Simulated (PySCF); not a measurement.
# PBE0/6-31G(d) (spherical functions) run of MgO (magnesium oxide)

What is the vertical ionisation energy of MgO (magnesium oxide) at PBE0/6-31G* (spherical functions)? Input form: a Python script.

The results are computed with PySCF 2.14.0.

### Step 1. Starting point

The species is MgO (2 atoms), meant as a singlet with charge 0. SMILES: `[O]=[Mg]`. Geometry: a GFN2-xTB relaxation, a rough one for these elements and not checked as a minimum.

Bond lengths: O1–Mg2 1.642 Å.

### Step 2. A single-point energy at PBE0/6-31G(d) (spherical functions)

Input file job.py:

```python
from pyscf import gto, dft

mol = gto.M(
    atom='''
O      0.000000     0.000000     0.000000
Mg     0.000000     0.000000     3.102874
''',
    basis='6-31g*',
    unit='bohr',
    verbose=3,
    max_memory=1860,
)

mf = dft.RKS(mol, xc='pbe0')
mf.conv_tol = 1e-10
mf.grids.level = 2
mf.kernel()
if not mf.converged:
    mf = mf.newton().run(mf.mo_coeff, mf.mo_occ)

e_tot = mf.e_tot
print('E(%s) = %.9f' % ('PBE0', e_tot))
```

Launch:

```
$ OMP_NUM_THREADS=1 python job.py
```

Log:

```text
converged SCF energy = -274.994752856031
E(PBE0) = -274.994752856
```

It took 1.2 s on 1 thread of Arm Neoverse V1, shared host; peak memory 0.13 GiB.

### Step 3. The doublet cation at the same level

Input file run.py:

```python
from pyscf import gto, dft

mol = gto.M(
    atom='''
O    0.000000   0.000000   0.000000
Mg   0.000000   0.000000   1.641970
''',
    spin=1,
    verbose=4,
    max_memory=1860,
    basis='6-31g*',
    charge=1,
)

mf = dft.UKS(mol)
mf.xc = 'pbe0'
mf.conv_tol = 1e-10
mf.grids.level = 2
mf.kernel()
if not mf.converged:
    mf = mf.newton().run(mf.mo_coeff, mf.mo_occ)

e_final = mf.e_tot
print('E = %.10f Eh' % e_final)
```

Launch:

```
$ OMP_NUM_THREADS=1 python run.py
```

Log:

```text
PySCF version 2.14.0

[INPUT] num. atoms = 2
[INPUT] num. electrons = 19
[INPUT] charge = 1
[INPUT] spin (= nelec alpha-beta = 2S) = 1
[INPUT] symmetry False subgroup None
[INPUT] Mole.unit = angstrom
[INPUT] Symbol           X                Y                Z      unit          X                Y                Z       unit  Magmom
[INPUT]  1 O      0.000000000000   0.000000000000   0.000000000000 AA    0.000000000000   0.000000000000   0.000000000000 Bohr   0.0
[INPUT]  2 Mg     0.000000000000   0.000000000000   1.641970000000 AA    0.000000000000   0.000000000000   3.102873604752 Bohr   0.0

nuclear repulsion = 30.9390623752687
number of shells = 14
number of NR pGTOs = 78
number of NR cGTOs = 32
basis = 6-31g*
ecp = {}

******** <class 'pyscf.dft.uks.UKS'> ********
method = UKS
initial guess = minao
damping factor = 0
level_shift factor = 0
DIIS = <class 'pyscf.scf.diis.CDIIS'>
diis_start_cycle = 1
diis_space = 8
diis_damp = 0
SCF conv_tol = 1e-10
SCF conv_tol_grad = None
SCF max_cycles = 50
direct_scf = True
direct_scf_tol = 1e-13
number electrons alpha = 10  beta = 9
XC library pyscf.dft.libxc version 7.0.0
    S. Lehtola, C. Steigemann, M. J.T. Oliveira, and M. A.L. Marques.,  SoftwareX 7, 1–5 (2018)
XC functionals = pbe0
radial grids:
    Treutler-Ahlrichs [JCP 102, 346 (1995); DOI:10.1063/1.469408] (M4) radial grids

becke partition: Becke, JCP 88, 2547 (1988); DOI:10.1063/1.454033
pruning grids: <function nwchem_prune>
grids dens level: 2
symmetrized grids: False
atomic radii adjust function: <function treutler_atomic_radii_adjust>
small_rho_cutoff = 0
Set gradient conv threshold to 1e-05
tot grids = 22744
init E= -275.023528491332
[... the frontier-level lines of each cycle are left out ...]


cycle= 1 E= -274.64868851046  delta_E= 0.375  |g|= 0.346  |ddm|= 1.16
cycle= 2 E= -274.215202832505  delta_E= 0.433  |g|= 0.965  |ddm|= 1.14
cycle= 3 E= -274.711430077398  delta_E= -0.496  |g|= 0.031  |ddm|= 0.868
cycle= 4 E= -274.712330821848  delta_E= -0.000901  |g|= 0.0099  |ddm|= 0.0703
cycle= 5 E= -274.712383251512  delta_E= -5.24e-05  |g|= 0.00193  |ddm|= 0.00858
cycle= 6 E= -274.712388896235  delta_E= -5.64e-06  |g|= 0.000606  |ddm|= 0.00445
cycle= 7 E= -274.712390354267  delta_E= -1.46e-06  |g|= 0.000181  |ddm|= 0.00321
cycle= 8 E= -274.712390528441  delta_E= -1.74e-07  |g|= 6.96e-05  |ddm|= 0.00136
cycle= 9 E= -274.712390537635  delta_E= -9.19e-09  |g|= 8.87e-06  |ddm|= 0.000293
cycle= 10 E= -274.712390537945  delta_E= -3.1e-10  |g|= 1.59e-06  |ddm|= 5.83e-05
cycle= 11 E= -274.712390537954  delta_E= -8.3e-12  |g|= 4.07e-07  |ddm|= 8.63e-06
Extra cycle  E= -274.712390537954  delta_E= -9.09e-13  |g|= 4.83e-07  |ddm|= 1.48e-06
converged SCF energy = -274.712390537954  <S^2> = 0.7570509  2S+1 = 2.0070385
E = -274.7123905380 Eh
```

Wall time 1.4 s (1 thread of Arm Neoverse V1, shared host); peak memory 0.14 GiB.

### Step 4. What came out

Level: PBE0/6-31G* (spherical functions).

| quantity | value |
| --- | --- |
| singlet MgO: total energy | -274.99475 Eh |
| singlet MgO: dipole moment | 6.57 D |
| singlet MgO: HOMO energy | -6.12 eV |
| singlet MgO: LUMO energy | -3.41 eV |
| singlet MgO: HOMO–LUMO gap | 2.70 eV |
| doublet cation: total energy | -274.71239 Eh |
| doublet cation: HOMO energy (highest over α and β) | -14.05 eV |
| doublet cation: LUMO energy (lowest over α and β) | -9.64 eV |
| doublet cation: ⟨S²⟩ | 0.757 |
| vertical ionisation energy (to the doublet cation) | 7.683 eV |

What this shows: Removing an electron at fixed nuclei costs 7.68 eV (741 kJ/mol). The negative HOMO energy of the first species, 6.12 eV, lies 1.57 eV below that difference.
